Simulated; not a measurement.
**MgBH (triplet): PBE, BLYP, r2SCAN, B97M-V, PBE0, B3LYP over vertical spin and charge gaps, def2-QZVPP**

Aim: run MgBH (triplet) with these functionals over vertical spin and charge gaps, and hold them against the top wave-function level at the same points.

Program: an electronic-structure code, Gaussian basis. Level of theory: def2-QZVPP, all electrons in the functionals. These are calculated values, not measurements.

To be run: PBE, BLYP, r2SCAN, B97M-V, PBE0, B3LYP, at charge 0, triplet; charge 0, singlet; charge 0, quintet; charge 1, doublet; charge 1, quartet.

2 further runs of the same task are left out: 2 set aside as unsound or not needed.

**1. The system**

The geometry is a PBE0/def2-TZVP stationary point (not a proven minimum).

3 atoms, charge 0, spin multiplicity 3.

Atoms are counted from 1 here; the program's logs count them from 0.

Bond lengths: B1–Mg2 2.255 Å, Mg2–H3 1.702 Å. Angles: B1–Mg2–H3 180.0°.

No dispersion term is added; B97M-V holds VV10 nonlocal correlation. B3LYP takes the VWN-RPA correlation.

The geometry shown and the zero of energy belong to the point charge 0, triplet. The yardstick, UCCSD(T), and other wave-function levels (R restricted, U unrestricted, valence and pair active spaces) come from earlier runs.

**2. PBE, charge 0, triplet**

in.yaml reads:

```yaml
crystal:
  periodic: [false, false, false]
  atoms:
    - {symbol: B, position_ang: [0.000000, 0.000000, 2.070593]}
    - {symbol: Mg, position_ang: [0.000000, 0.000000, -0.184107]}
    - {symbol: H, position_ang: [0.000000, 0.000000, -1.886486]}
basis:
  gaussian: {orbitals: "def2-QZVPP.json"}
magnetization: {spin_polarized: true, initial_magnetization: 2}
hamiltonian: {xc: {name: PBE}}
output: {orbitals: {seedname: orbitals}}
```

The run is started by

```sh
dft run in.yaml --threads 1 --pin off --events-out ev --progress --plain --max-ram 2393MiB
```

The log of the run, shortened:

```text
Functional definition: PBE
  name "PBE"
  cite "Perdew, Burke & Ernzerhof, Phys. Rev. Lett. 77, 3865 (1996) doi:10.1103/PhysRevLett.77.3865"
  parent pbe
[...]
631 factors; their error is unknown
[...]
mean field -6127.42003941 eV, -225.1785331340 hartree, gradient 3.8e-5 eV, S^2 2.003191; 8 other end points of the search recorded, 0 dependent functions left out
reference -6127.42008972 eV, -225.1785349826 hartree; 10, 8 occupied and 140, 142 virtual orbitals, 631 factors
Total energy: -6127.42008972 eV, -225.1785349826 hartree
```

It took 8.5 s on 1 thread of Arm Neoverse V1, shared host.

From the report: ⟨S²⟩ of the determinant 2.003 (pure triplet: 2.00).

**3. PBE, charge 0, singlet**

in.yaml, as its differences from that of step 2:

```diff
@@ -8,3 +8,3 @@
   gaussian: {orbitals: "def2-QZVPP.json"}
-magnetization: {spin_polarized: true, initial_magnetization: 2}
+magnetization: {spin_polarized: true, initial_magnetization: 0}
 hamiltonian: {xc: {name: PBE}}
```

The command is unchanged.

The log of the run, shortened:

```text
Functional definition: PBE
  name "PBE"
  cite "Perdew, Burke & Ernzerhof, Phys. Rev. Lett. 77, 3865 (1996) doi:10.1103/PhysRevLett.77.3865"
  parent pbe
[...]
631 factors; their error is unknown
[...]
mean field -6127.34454025 eV, -225.1757585911 hartree, gradient 1.4e-5 eV, S^2 0.866426; 14 other end points of the search recorded, 0 dependent functions left out
reference -6127.34458732 eV, -225.1757603208 hartree; 9, 9 occupied and 141, 141 virtual orbitals, 631 factors
Total energy: -6127.34458732 eV, -225.1757603208 hartree
```

Run time: 25 s. Hardware: 1 thread of Arm Neoverse V1, shared host; peak memory 0.26 GiB.

From the report: ⟨S²⟩ of the determinant 0.866 (pure singlet: 0.00). The determinant is far from a pure spin state, so its energy mixes those of several spin states (harmless only where they are near-degenerate, as at dissociation).

From charge 0, triplet: +7.3 kJ/mol.

**4. PBE, charge 0, quintet**

in.yaml, as its differences from that of step 3:

```diff
@@ -8,3 +8,3 @@
   gaussian: {orbitals: "def2-QZVPP.json"}
-magnetization: {spin_polarized: true, initial_magnetization: 0}
+magnetization: {spin_polarized: true, initial_magnetization: 4}
 hamiltonian: {xc: {name: PBE}}
```

The command is unchanged.

The log of the run, shortened:

```text
Functional definition: PBE
  name "PBE"
  cite "Perdew, Burke & Ernzerhof, Phys. Rev. Lett. 77, 3865 (1996) doi:10.1103/PhysRevLett.77.3865"
  parent pbe
[...]
631 factors; their error is unknown
[...]
mean field -6124.37127770 eV, -225.0664932075 hartree, gradient 6.7e-5 eV, S^2 6.005405; 1 other end points of the search recorded, 0 dependent functions left out
reference -6124.37132970 eV, -225.0664951184 hartree; 11, 7 occupied and 139, 143 virtual orbitals, 631 factors
Total energy: -6124.37132970 eV, -225.0664951184 hartree
```

It took 4.4 s on 1 thread of Arm Neoverse V1, shared host.

From the report: ⟨S²⟩ of the determinant 6.005 (pure quintet: 6.00).

From charge 0, triplet: +294.2 kJ/mol.

**5. PBE, charge 1, doublet**

in.yaml, as its differences from that of step 4:

```diff
@@ -8,3 +8,4 @@
   gaussian: {orbitals: "def2-QZVPP.json"}
-magnetization: {spin_polarized: true, initial_magnetization: 4}
+total_charge: 1
+magnetization: {spin_polarized: true, initial_magnetization: 1}
 hamiltonian: {xc: {name: PBE}}
```

Same command.

The log of the run, shortened:

```text
Functional definition: PBE
  name "PBE"
  cite "Perdew, Burke & Ernzerhof, Phys. Rev. Lett. 77, 3865 (1996) doi:10.1103/PhysRevLett.77.3865"
  parent pbe
[...]
631 factors; their error is unknown
[...]
mean field -6119.88469173 eV, -224.9016142143 hartree, gradient 7.2e-6 eV, S^2 0.755964; 9 other end points of the search recorded, 0 dependent functions left out
reference -6119.88473586 eV, -224.9016158359 hartree; 9, 8 occupied and 141, 142 virtual orbitals, 631 factors
Total energy: -6119.88473586 eV, -224.9016158359 hartree
```

Wall time 18 s (1 thread of Arm Neoverse V1, shared host); peak memory 0.25 GiB.

From the report: ⟨S²⟩ of the determinant 0.756 (pure doublet: 0.75).

From charge 0, triplet: +727.1 kJ/mol.

**6. PBE, charge 1, quartet**

in.yaml, as its differences from that of step 5:

```diff
@@ -9,3 +9,3 @@
 total_charge: 1
-magnetization: {spin_polarized: true, initial_magnetization: 1}
+magnetization: {spin_polarized: true, initial_magnetization: 3}
 hamiltonian: {xc: {name: PBE}}
```

The command is unchanged.

The log of the run, shortened:

```text
Functional definition: PBE
  name "PBE"
  cite "Perdew, Burke & Ernzerhof, Phys. Rev. Lett. 77, 3865 (1996) doi:10.1103/PhysRevLett.77.3865"
  parent pbe
[...]
631 factors; their error is unknown
[...]
mean field -6117.33750887 eV, -224.8080069706 hartree, gradient 3.0e-5 eV, S^2 3.754866; 11 other end points of the search recorded, 0 dependent functions left out
reference -6117.33755666 eV, -224.8080087271 hartree; 10, 7 occupied and 140, 143 virtual orbitals, 631 factors
Total energy: -6117.33755666 eV, -224.8080087271 hartree
```

Wall time 15 s (1 thread of Arm Neoverse V1, shared host); peak memory 0.25 GiB.

From the report: ⟨S²⟩ of the determinant 3.755 (pure quartet: 3.75).

From charge 0, triplet: +972.8 kJ/mol.

**7. BLYP, charge 0, triplet**

in.yaml, as its differences from that of step 6:

```diff
@@ -8,5 +8,3 @@
   gaussian: {orbitals: "def2-QZVPP.json"}
-total_charge: 1
-magnetization: {spin_polarized: true, initial_magnetization: 3}
-hamiltonian: {xc: {name: PBE}}
-output: {orbitals: {seedname: orbitals}}
+magnetization: {spin_polarized: true, initial_magnetization: 2}
+hamiltonian: {xc: {name: BLYP}}
```

Launched as before.

The log of the run, shortened:

```text
Functional definition: BLYP
  name "BLYP"
  cite "Becke, Phys. Rev. A 38, 3098 (1988) doi:10.1103/PhysRevA.38.3098"
  cite "Lee, Yang & Parr, Phys. Rev. B 37, 785 (1988) doi:10.1103/PhysRevB.37.785"
[...]
631 factors; their error is unknown
[...]
mean field -6131.95928154 eV, -225.3453472052 hartree, gradient 4.1e-5 eV, S^2 2.003201; 10 other end points of the search recorded, 0 dependent functions left out
reference -6131.95957705 eV, -225.3453580649 hartree; 10, 8 occupied and 140, 142 virtual orbitals, 631 factors
Total energy: -6131.95957705 eV, -225.3453580649 hartree
```

Run time: 12 s. Hardware: 1 thread of Arm Neoverse V1, shared host.

From the report: ⟨S²⟩ of the determinant 2.003 (pure triplet: 2.00).

**8. BLYP, charge 0, singlet**

in.yaml, as its differences from that of step 7:

```diff
@@ -8,3 +8,3 @@
   gaussian: {orbitals: "def2-QZVPP.json"}
-magnetization: {spin_polarized: true, initial_magnetization: 2}
+magnetization: {spin_polarized: true, initial_magnetization: 0}
 hamiltonian: {xc: {name: BLYP}}
```

Launched as before.

The log of the run, shortened:

```text
Functional definition: BLYP
  name "BLYP"
  cite "Becke, Phys. Rev. A 38, 3098 (1988) doi:10.1103/PhysRevA.38.3098"
  cite "Lee, Yang & Parr, Phys. Rev. B 37, 785 (1988) doi:10.1103/PhysRevB.37.785"
[...]
631 factors; their error is unknown
[...]
mean field -6131.96039934 eV, -225.3453882838 hartree, gradient 2.4e-5 eV, S^2 0.823434; 17 other end points of the search recorded, 0 dependent functions left out
reference -6131.96069535 eV, -225.3453991619 hartree; 9, 9 occupied and 141, 141 virtual orbitals, 631 factors
Total energy: -6131.96069535 eV, -225.3453991619 hartree
```

Run time: 29 s. Hardware: 1 thread of Arm Neoverse V1, shared host; peak memory 0.25 GiB.

From the report: ⟨S²⟩ of the determinant 0.823 (pure singlet: 0.00). The determinant is far from a pure spin state, so its energy mixes those of several spin states (harmless only where they are near-degenerate, as at dissociation).

From charge 0, triplet: -0.1 kJ/mol.

**9. BLYP, charge 0, quintet**

in.yaml, as its differences from that of step 8:

```diff
@@ -8,3 +8,3 @@
   gaussian: {orbitals: "def2-QZVPP.json"}
-magnetization: {spin_polarized: true, initial_magnetization: 0}
+magnetization: {spin_polarized: true, initial_magnetization: 4}
 hamiltonian: {xc: {name: BLYP}}
```

Same command.

The log of the run, shortened:

```text
Functional definition: BLYP
  name "BLYP"
  cite "Becke, Phys. Rev. A 38, 3098 (1988) doi:10.1103/PhysRevA.38.3098"
  cite "Lee, Yang & Parr, Phys. Rev. B 37, 785 (1988) doi:10.1103/PhysRevB.37.785"
[...]
631 factors; their error is unknown
[...]
mean field -6128.52248379 eV, -225.2190472177 hartree, gradient 2.1e-5 eV, S^2 6.007190; 1 other end points of the search recorded, 0 dependent functions left out
reference -6128.52277533 eV, -225.2190579313 hartree; 11, 7 occupied and 139, 143 virtual orbitals, 631 factors
Total energy: -6128.52277533 eV, -225.2190579313 hartree
```

It took 5.5 s on 1 thread of Arm Neoverse V1, shared host.

From the report: ⟨S²⟩ of the determinant 6.007 (pure quintet: 6.00).

From charge 0, triplet: +331.6 kJ/mol.

**10. BLYP, charge 1, doublet**

in.yaml, as its differences from that of step 9:

```diff
@@ -8,3 +8,4 @@
   gaussian: {orbitals: "def2-QZVPP.json"}
-magnetization: {spin_polarized: true, initial_magnetization: 4}
+total_charge: 1
+magnetization: {spin_polarized: true, initial_magnetization: 1}
 hamiltonian: {xc: {name: BLYP}}
```

The command is unchanged.

The log of the run, shortened:

```text
Functional definition: BLYP
  name "BLYP"
  cite "Becke, Phys. Rev. A 38, 3098 (1988) doi:10.1103/PhysRevA.38.3098"
  cite "Lee, Yang & Parr, Phys. Rev. B 37, 785 (1988) doi:10.1103/PhysRevB.37.785"
[...]
631 factors; their error is unknown
[...]
mean field -6124.65825365 eV, -225.0770393793 hartree, gradient 2.2e-5 eV, S^2 0.756700; 9 other end points of the search recorded, 0 dependent functions left out
reference -6124.65856133 eV, -225.0770506862 hartree; 9, 8 occupied and 141, 142 virtual orbitals, 631 factors
Total energy: -6124.65856133 eV, -225.0770506862 hartree
```

Run time: 18 s. Hardware: 1 thread of Arm Neoverse V1, shared host; peak memory 0.25 GiB.

From the report: ⟨S²⟩ of the determinant 0.757 (pure doublet: 0.75).

From charge 0, triplet: +704.4 kJ/mol.

**11. BLYP, charge 1, quartet**

in.yaml, as its differences from that of step 10:

```diff
@@ -9,3 +9,3 @@
 total_charge: 1
-magnetization: {spin_polarized: true, initial_magnetization: 1}
+magnetization: {spin_polarized: true, initial_magnetization: 3}
 hamiltonian: {xc: {name: BLYP}}
```

Same command.

The log of the run, shortened:

```text
Functional definition: BLYP
  name "BLYP"
  cite "Becke, Phys. Rev. A 38, 3098 (1988) doi:10.1103/PhysRevA.38.3098"
  cite "Lee, Yang & Parr, Phys. Rev. B 37, 785 (1988) doi:10.1103/PhysRevB.37.785"
[...]
631 factors; their error is unknown
[...]
mean field -6121.90791033 eV, -224.9759661264 hartree, gradient 2.2e-5 eV, S^2 3.755999; 9 other end points of the search recorded, 0 dependent functions left out
reference -6121.90820938 eV, -224.9759771162 hartree; 10, 7 occupied and 140, 143 virtual orbitals, 631 factors
Total energy: -6121.90820938 eV, -224.9759771162 hartree
```

Run time: 21 s. Hardware: 1 thread of Arm Neoverse V1, shared host; peak memory 0.25 GiB.

From the report: ⟨S²⟩ of the determinant 3.756 (pure quartet: 3.75).

From charge 0, triplet: +969.8 kJ/mol.

**12. r2SCAN, charge 0, triplet**

in.yaml, as its differences from that of step 11:

```diff
@@ -8,4 +8,3 @@
   gaussian: {orbitals: "def2-QZVPP.json"}
-total_charge: 1
-magnetization: {spin_polarized: true, initial_magnetization: 3}
-hamiltonian: {xc: {name: BLYP}}
+magnetization: {spin_polarized: true, initial_magnetization: 2}
+hamiltonian: {xc: {name: r2SCAN}}
```

The command is unchanged.

The log of the run, shortened:

```text
Functional definition: r2SCAN
  name "r2SCAN"
  cite "Furness, Kaplan, Ning, Perdew & Sun, J. Phys. Chem. Lett. 11, 8208 (2020) doi:10.1021/acs.jpclett.0c02405"
  cite "Furness, Kaplan, Ning, Perdew & Sun, J. Phys. Chem. Lett. 11, 9248 (2020) doi:10.1021/acs.jpclett.0c03077"
  parent r2scan
[...]
631 factors; their error is unknown
[...]
mean field -6130.92051312 eV, -225.3071731699 hartree, gradient 3.8e-5 eV, S^2 2.007546; 9 other end points of the search recorded, 0 dependent functions left out
reference -6130.92053650 eV, -225.3071740290 hartree; 10, 8 occupied and 140, 142 virtual orbitals, 631 factors
Total energy: -6130.92053650 eV, -225.3071740290 hartree
```

It took 22 s on 1 thread of Arm Neoverse V1, shared host; peak memory 0.26 GiB.

From the report: ⟨S²⟩ of the determinant 2.008 (pure triplet: 2.00).

**13. r2SCAN, charge 0, singlet**

in.yaml, as its differences from that of step 12:

```diff
@@ -8,3 +8,3 @@
   gaussian: {orbitals: "def2-QZVPP.json"}
-magnetization: {spin_polarized: true, initial_magnetization: 2}
+magnetization: {spin_polarized: true, initial_magnetization: 0}
 hamiltonian: {xc: {name: r2SCAN}}
```

Launched as before.

The log of the run, shortened:

```text
Functional definition: r2SCAN
  name "r2SCAN"
  cite "Furness, Kaplan, Ning, Perdew & Sun, J. Phys. Chem. Lett. 11, 8208 (2020) doi:10.1021/acs.jpclett.0c02405"
  cite "Furness, Kaplan, Ning, Perdew & Sun, J. Phys. Chem. Lett. 11, 9248 (2020) doi:10.1021/acs.jpclett.0c03077"
  parent r2scan
[...]
631 factors; their error is unknown
[...]
mean field -6130.74417305 eV, -225.3006927918 hartree, gradient 4.1e-6 eV, S^2 0.932808; 14 other end points of the search recorded, 0 dependent functions left out
reference -6130.74419494 eV, -225.3006935965 hartree; 9, 9 occupied and 141, 141 virtual orbitals, 631 factors
Total energy: -6130.74419494 eV, -225.3006935965 hartree
```

Wall time 49 s (1 thread of Arm Neoverse V1, shared host); peak memory 0.33 GiB.

From the report: ⟨S²⟩ of the determinant 0.933 (pure singlet: 0.00). The determinant is far from a pure spin state, so its energy mixes those of several spin states (harmless only where they are near-degenerate, as at dissociation).

From charge 0, triplet: +17.0 kJ/mol.

**14. r2SCAN, charge 0, quintet**

in.yaml, as its differences from that of step 13:

```diff
@@ -8,3 +8,3 @@
   gaussian: {orbitals: "def2-QZVPP.json"}
-magnetization: {spin_polarized: true, initial_magnetization: 0}
+magnetization: {spin_polarized: true, initial_magnetization: 4}
 hamiltonian: {xc: {name: r2SCAN}}
```

The command is unchanged.

The log of the run, shortened:

```text
Functional definition: r2SCAN
  name "r2SCAN"
  cite "Furness, Kaplan, Ning, Perdew & Sun, J. Phys. Chem. Lett. 11, 8208 (2020) doi:10.1021/acs.jpclett.0c02405"
  cite "Furness, Kaplan, Ning, Perdew & Sun, J. Phys. Chem. Lett. 11, 9248 (2020) doi:10.1021/acs.jpclett.0c03077"
  parent r2scan
[...]
631 factors; their error is unknown
[...]
mean field -6128.07981733 eV, -225.2027795253 hartree, gradient 2.5e-5 eV, S^2 6.009298; 2 other end points of the search recorded, 0 dependent functions left out
reference -6128.07984144 eV, -225.2027804113 hartree; 11, 7 occupied and 139, 143 virtual orbitals, 631 factors
Total energy: -6128.07984144 eV, -225.2027804113 hartree
```

Run time: 7.5 s. Hardware: 1 thread of Arm Neoverse V1, shared host.

From the report: ⟨S²⟩ of the determinant 6.009 (pure quintet: 6.00).

From charge 0, triplet: +274.1 kJ/mol.

**15. r2SCAN, charge 1, doublet**

in.yaml, as its differences from that of step 14:

```diff
@@ -8,3 +8,4 @@
   gaussian: {orbitals: "def2-QZVPP.json"}
-magnetization: {spin_polarized: true, initial_magnetization: 4}
+total_charge: 1
+magnetization: {spin_polarized: true, initial_magnetization: 1}
 hamiltonian: {xc: {name: r2SCAN}}
```

Same command.

The log of the run, shortened:

```text
Functional definition: r2SCAN
  name "r2SCAN"
  cite "Furness, Kaplan, Ning, Perdew & Sun, J. Phys. Chem. Lett. 11, 8208 (2020) doi:10.1021/acs.jpclett.0c02405"
  cite "Furness, Kaplan, Ning, Perdew & Sun, J. Phys. Chem. Lett. 11, 9248 (2020) doi:10.1021/acs.jpclett.0c03077"
  parent r2scan
[...]
631 factors; their error is unknown
[...]
mean field -6123.25659173 eV, -225.0255292538 hartree, gradient 2.3e-5 eV, S^2 0.760659; 10 other end points of the search recorded, 0 dependent functions left out
reference -6123.25660783 eV, -225.0255298454 hartree; 9, 8 occupied and 141, 142 virtual orbitals, 631 factors
Total energy: -6123.25660783 eV, -225.0255298454 hartree
```

Wall time 34 s (1 thread of Arm Neoverse V1, shared host); peak memory 0.32 GiB.

From the report: ⟨S²⟩ of the determinant 0.761 (pure doublet: 0.75).

From charge 0, triplet: +739.5 kJ/mol.

**16. r2SCAN, charge 1, quartet**

in.yaml, as its differences from that of step 15:

```diff
@@ -9,3 +9,3 @@
 total_charge: 1
-magnetization: {spin_polarized: true, initial_magnetization: 1}
+magnetization: {spin_polarized: true, initial_magnetization: 3}
 hamiltonian: {xc: {name: r2SCAN}}
```

Same command.

The log of the run, shortened:

```text
Functional definition: r2SCAN
  name "r2SCAN"
  cite "Furness, Kaplan, Ning, Perdew & Sun, J. Phys. Chem. Lett. 11, 8208 (2020) doi:10.1021/acs.jpclett.0c02405"
  cite "Furness, Kaplan, Ning, Perdew & Sun, J. Phys. Chem. Lett. 11, 9248 (2020) doi:10.1021/acs.jpclett.0c03077"
  parent r2scan
[...]
631 factors; their error is unknown
[...]
mean field -6120.85765619 eV, -224.9373699987 hartree, gradient 1.8e-5 eV, S^2 3.760425; 7 other end points of the search recorded, 0 dependent functions left out
reference -6120.85767459 eV, -224.9373706747 hartree; 10, 7 occupied and 140, 143 virtual orbitals, 631 factors
Total energy: -6120.85767459 eV, -224.9373706747 hartree
```

It took 24 s on 1 thread of Arm Neoverse V1, shared host; peak memory 0.28 GiB.

From the report: ⟨S²⟩ of the determinant 3.760 (pure quartet: 3.75).

From charge 0, triplet: +970.9 kJ/mol.

**17. B97M-V, charge 0, triplet**

in.yaml, as its differences from that of step 16:

```diff
@@ -8,4 +8,3 @@
   gaussian: {orbitals: "def2-QZVPP.json"}
-total_charge: 1
-magnetization: {spin_polarized: true, initial_magnetization: 3}
-hamiltonian: {xc: {name: r2SCAN}}
+magnetization: {spin_polarized: true, initial_magnetization: 2}
+hamiltonian: {xc: {name: B97M-V}}
```

Launched as before.

The log of the run, shortened:

```text
Functional definition: B97M-V
  name "B97M-V"
  cite "Mardirossian & Head-Gordon, J. Chem. Phys. 142, 074111 (2015) doi:10.1063/1.4907719"
  cite "Becke, J. Chem. Phys. 107, 8554 (1997) doi:10.1063/1.475007"
  cite "Vydrov & Van Voorhis, J. Chem. Phys. 133, 244103 (2010) doi:10.1063/1.3521275"
  # Of w^i u^j: cxij and so on, Table III.
[...]
  gx(w, u) = cx00 + cx01*u + cx02*u^2 + (cx10 + cx11*u)*w
[...]
  gos(w, u) = cos00 + cos01*u + cos03*u^3 + cos10*w + cos32*w^3*u^2
[...]
      + integral(e_c_pw_mod_opposite_spin*gos(b97_w_opposite, b97_u_opposite)) + vv10(b, c)
631 factors; their error is unknown
[...]
mean field -6131.39784252 eV, -225.3247147021 hartree, gradient 5.2e-5 eV, S^2 2.004029; 10 other end points of the search recorded, 0 dependent functions left out
reference -6131.39791561 eV, -225.3247173878 hartree; 10, 8 occupied and 140, 142 virtual orbitals, 631 factors
Total energy: -6131.39791561 eV, -225.3247173878 hartree
```

It took 29 s on 1 thread of Arm Neoverse V1, shared host; peak memory 0.32 GiB.

From the report: ⟨S²⟩ of the determinant 2.004 (pure triplet: 2.00).

**18. B97M-V, charge 0, singlet**

in.yaml, as its differences from that of step 17:

```diff
@@ -8,3 +8,3 @@
   gaussian: {orbitals: "def2-QZVPP.json"}
-magnetization: {spin_polarized: true, initial_magnetization: 2}
+magnetization: {spin_polarized: true, initial_magnetization: 0}
 hamiltonian: {xc: {name: B97M-V}}
```

The command is unchanged.

The log of the run, shortened:

```text
Functional definition: B97M-V
  name "B97M-V"
  cite "Mardirossian & Head-Gordon, J. Chem. Phys. 142, 074111 (2015) doi:10.1063/1.4907719"
  cite "Becke, J. Chem. Phys. 107, 8554 (1997) doi:10.1063/1.475007"
  cite "Vydrov & Van Voorhis, J. Chem. Phys. 133, 244103 (2010) doi:10.1063/1.3521275"
  # Of w^i u^j: cxij and so on, Table III.
[...]
  gx(w, u) = cx00 + cx01*u + cx02*u^2 + (cx10 + cx11*u)*w
[...]
  gos(w, u) = cos00 + cos01*u + cos03*u^3 + cos10*w + cos32*w^3*u^2
[...]
      + integral(e_c_pw_mod_opposite_spin*gos(b97_w_opposite, b97_u_opposite)) + vv10(b, c)
631 factors; their error is unknown
[...]
mean field -6131.07657682 eV, -225.3129084052 hartree, gradient 1.7e-5 eV, S^2 0.745144; 16 other end points of the search recorded, 0 dependent functions left out
reference -6131.07664496 eV, -225.3129109091 hartree; 9, 9 occupied and 141, 141 virtual orbitals, 631 factors
Total energy: -6131.07664496 eV, -225.3129109091 hartree
```

It took 79 s on 1 thread of Arm Neoverse V1, shared host; peak memory 0.36 GiB.

From the report: ⟨S²⟩ of the determinant 0.745 (pure singlet: 0.00). The determinant is far from a pure spin state, so its energy mixes those of several spin states (harmless only where they are near-degenerate, as at dissociation).

From charge 0, triplet: +31.0 kJ/mol.

(Part 1 of 2 ends here.)
